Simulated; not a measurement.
Problem. MgS (rock salt, Fm-3m) is relaxed with DFT-PBE with PAW potentials. What lattice parameters of the conventional cell result?

Solution. a = 5.230 Å.

Problem. Is it a metal or does it have a gap at this level?

Solution. A gap of 2.76 eV, indirect.

Measured, for comparison: a (Å) 5.188 [static lattice; 0 K; as given in Tamar Goldzak, Xiao Wang, Hong-Zhou Ye et al., The Journal of Chemical Physics (2022), arXiv:2208.04865] against 5.230. The calculation is for a static lattice.

The cell was relaxed with PBE under the symmetry of its start; phonons on a q-mesh show no instability.

Potentials: the later of the program's two PAW sets.
